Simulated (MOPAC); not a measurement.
A run for MOPAC: PM6 on C2H7N (SMILES CCN), a point of a torsion scan.

```
PM6 1SCF PRECISE CHARGE=0 THREADS=1
C2H7N

C      1.03297688 1     0.44922209 1    -0.01201098 1
C     -0.09291001 1    -0.55456827 1    -0.22183275 1
N     -1.37947525 1     0.11018940 1    -0.08258930 1
H      1.99672599 1    -0.05257974 1    -0.03506071 1
H      1.01614147 1     1.20728060 1    -0.79257264 1
H      0.91053349 1     0.94134134 1     0.94872277 1
H     -0.04263554 1    -1.32983937 1     0.54834372 1
H      0.03716348 1    -1.04604322 1    -1.20250856 1
H     -1.46518323 1     0.85083487 1    -0.77140779 1
H     -2.13832333 1    -0.54510110 1    -0.23419534 1
```

It printed:

```
*******************************************************************************
 **                                                                           **
 **                              MOPAC v23.2.5                                **
 **                                                                           **
 *******************************************************************************
 ** MOPAC's Digital Object Identifier: https://doi.org/10.5281/zenodo.6511958 **
 **                                                                           **
 ** Please cite the open-source release paper for use of this MOPAC version:  **
 ** J. E. Moussa and J. J. P. Stewart (2026)                                  **
 ** MOPAC: An open-source semiempirical molecular orbital program             **
 ** J. Open Source Softw., 11(119), 8025, https://doi.org/10.21105/joss.08025 **
 *******************************************************************************

                              PM6 CALCULATION RESULTS

 *******************************************************************************
 *  PM6        - The PM6 Hamiltonian to be used
 *
 *
 *
 *                 CHARGE ON SYSTEM = 0
 *
 *
 *
 *  PRECISE    - TIGHTER CRITERIA TO BE USED
 *  1SCF       - DO 1 SCF AND THEN STOP
 *  THREADS=1  - MULTI-THREADING NOT USED
 *  T=         - A TIME OF 172800.0 SECONDS REQUESTED
 *  DUMP=N     - RESTART FILE WRITTEN EVERY 7200.0 SECONDS REQUESTED
 *******************************************************************************
PM6 1SCF PRECISE CHARGE=0 THREADS=1
 C2H7N

   ATOM   CHEMICAL          X               Y               Z
  NUMBER   SYMBOL      (ANGSTROMS)     (ANGSTROMS)     (ANGSTROMS)

     1       C          1.03297688  *   0.44922209  *  -0.01201098  *
     2       C         -0.09291001  *  -0.55456827  *  -0.22183275  *
     3       N         -1.37947525  *   0.11018940  *  -0.08258930  *
     4       H          1.99672599  *  -0.05257974  *  -0.03506071  *
     5       H          1.01614147  *   1.20728060  *  -0.79257264  *
     6       H          0.91053349  *   0.94134134  *   0.94872277  *
     7       H         -0.04263554  *  -1.32983937  *   0.54834372  *
     8       H          0.03716348  *  -1.04604322  *  -1.20250856  *
     9       H         -1.46518323  *   0.85083487  *  -0.77140779  *
    10       H         -2.13832333  *  -0.54510110  *  -0.23419534  *



          CARTESIAN COORDINATES

    NO.       ATOM           X           Y           Z

     1         C          1.0330      0.4492     -0.0120
     2         C         -0.0929     -0.5546     -0.2218
     3         N         -1.3795      0.1102     -0.0826
     4         H          1.9967     -0.0526     -0.0351
     5         H          1.0161      1.2073     -0.7926
     6         H          0.9105      0.9413      0.9487
     7         H         -0.0426     -1.3298      0.5483
     8         H          0.0372     -1.0460     -1.2025
     9         H         -1.4652      0.8508     -0.7714
    10         H         -2.1383     -0.5451     -0.2342

 General Reference for PM6:
 "Optimization of Parameters for Semiempirical Methods V: Modification of NDDO Approximations
 and Application to 70 Elements", J. J. P. Stewart, J. Mol. Mod., 13, 1173-1213 (2007)
 URL: https://link.springer.com/article/10.1007/s00894-007-0233-4

           Empirical Formula: C2 H7 N  =    10 atoms



      MOLECULAR POINT GROUP   :   C1


      RHF CALCULATION, NO. OF DOUBLY OCCUPIED LEVELS = 10


 -------------------------------------------------------------------------------
 PM6 1SCF PRECISE CHARGE=0 THREADS=1
 C2H7N



     1SCF WAS SPECIFIED, SO BFGS WAS NOT USED
     SCF FIELD WAS ACHIEVED


                              PM6 CALCULATION
                                                       MOPAC v23.2.5 Linux




          FINAL HEAT OF FORMATION =         -6.98642 KCAL/MOL =     -29.23117 KJ/MOL


          COSMO AREA              =         90.80 SQUARE ANGSTROMS
          COSMO VOLUME            =         72.96 CUBIC ANGSTROMS

          IONIZATION POTENTIAL    =          9.278229 EV
          HOMO LUMO ENERGIES (EV) =         -9.278  3.625
          NO. OF FILLED LEVELS    =         10
          MOLECULAR WEIGHT        =         45.0840         POINT GROUP:  C1

          MOLECULAR DIMENSIONS (Angstroms)

            Atom       Atom       Distance
            H    10    H     4     4.16904
            H     8    H     6     2.80912
            H     5    H     7     2.72109


          SCF CALCULATIONS        =          1





   ATOM   CHEMICAL          X               Y               Z
  NUMBER   SYMBOL      (ANGSTROMS)     (ANGSTROMS)     (ANGSTROMS)

     1       C          1.03297688  *   0.44922209  *  -0.01201098  *
     2       C         -0.09291001  *  -0.55456827  *  -0.22183275  *
     3       N         -1.37947525  *   0.11018940  *  -0.08258930  *
     4       H          1.99672599  *  -0.05257974  *  -0.03506071  *
     5       H          1.01614147  *   1.20728060  *  -0.79257264  *
     6       H          0.91053349  *   0.94134134  *   0.94872277  *
     7       H         -0.04263554  *  -1.32983937  *   0.54834372  *
     8       H          0.03716348  *  -1.04604322  *  -1.20250856  *
     9       H         -1.46518323  *   0.85083487  *  -0.77140779  *
    10       H         -2.13832333  *  -0.54510110  *  -0.23419534  *

                             CARTESIAN COORDINATES

   1    C        1.032976880     0.449222090    -0.012010980
   2    C       -0.092910010    -0.554568270    -0.221832750
   3    N       -1.379475250     0.110189400    -0.082589300
   4    H        1.996725990    -0.052579740    -0.035060710
   5    H        1.016141470     1.207280600    -0.792572640
   6    H        0.910533490     0.941341340     0.948722770
   7    H       -0.042635540    -1.329839370     0.548343720
   8    H        0.037163480    -1.046043220    -1.202508560
   9    H       -1.465183230     0.850834870    -0.771407790
  10    H       -2.138323330    -0.545101100    -0.234195340


           Empirical Formula: C2 H7 N  =    10 atoms



      MOLECULAR POINT GROUP   :   C1


                  EIGENVALUES
 -31.33854 -26.14863 -21.34500 -16.99038 -16.19747 -14.75653 -12.94753 -12.80191
 -12.15726  -9.27823   3.62548   4.17666   5.37032   5.83786   6.04283   6.10142
   6.37391   6.92655   7.09637


              NET ATOMIC CHARGES AND DIPOLE CONTRIBUTIONS

  ATOM NO.   TYPE          CHARGE      No. of ELECS.   s-Pop       p-Pop
    1          C          -0.471204        4.4712     1.08161     3.38960
    2          C          -0.106424        4.1064     1.07433     3.03209
    3          N          -0.522113        5.5221     1.59155     3.93056
    4          H           0.147621        0.8524     0.85238
    5          H           0.147571        0.8524     0.85243
    6          H           0.167616        0.8324     0.83238
    7          H           0.133973        0.8660     0.86603
    8          H           0.095460        0.9045     0.90454
    9          H           0.203637        0.7964     0.79636
   10          H           0.203863        0.7961     0.79614
 DIPOLE           X         Y         Z       TOTAL
 POINT-CHG.     0.501    -0.470    -0.657     0.951
 HYBRID        -0.159    -0.258    -1.037     1.081
 SUM            0.341    -0.728    -1.695     1.876


          ATOMIC ORBITAL ELECTRON POPULATIONS

     Atom    s        px        py        pz
    1  C   1.08161   1.08716   1.11748   1.18495
    2  C   1.07433   0.90400   1.01669   1.11141
    3  N   1.59155   1.09956   1.22563   1.60537
    4  H   0.85238
    5  H   0.85243
    6  H   0.83238
    7  H   0.86603
    8  H   0.90454
    9  H   0.79636
   10  H   0.79614

 **********************
 *                    *
 * JOB ENDED NORMALLY *
 *                    *
 **********************




 == MOPAC DONE ==
```

The run finished.

Cost: about 0.020 core-seconds (a rough figure).
